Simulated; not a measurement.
With the unnamed program at the r²SCAN level (PAW), Ge in the diamond structure (Fd-3m) relaxes to a = 5.672 Å. Ge has 4 nearest neighbours from 2.46 Å (tetrahedral).

The Kohn–Sham gap is 0.37 eV (direct). The valence maximum lies at Γ and the conduction minimum at Γ.

Measured, for comparison: gap (eV) 0.79 [static lattice; as given in Anna Miglio, Véronique Brousseau-Couture, Emile Godbout et al., npj Computational Materials (2020), arXiv:2011.12765] against 0.37 (no spin–orbit coupling); a (Å) 5.644 [static lattice; 0 K; as given in Daniel Mejia-Rodriguez, S. B. Trickey, Physical review. B. (2018), arXiv:1807.09216] against 5.672. The calculation is for a static lattice.

Symmetry was held in the r²SCAN relaxation. Spin–orbit coupling is left out wherever it is not named.

Potentials: the earlier of the program's two PAW sets. The files were generated under PBE; for other functionals the program regenerates the frozen cores, and for LDA and PBEsol the local potential too.
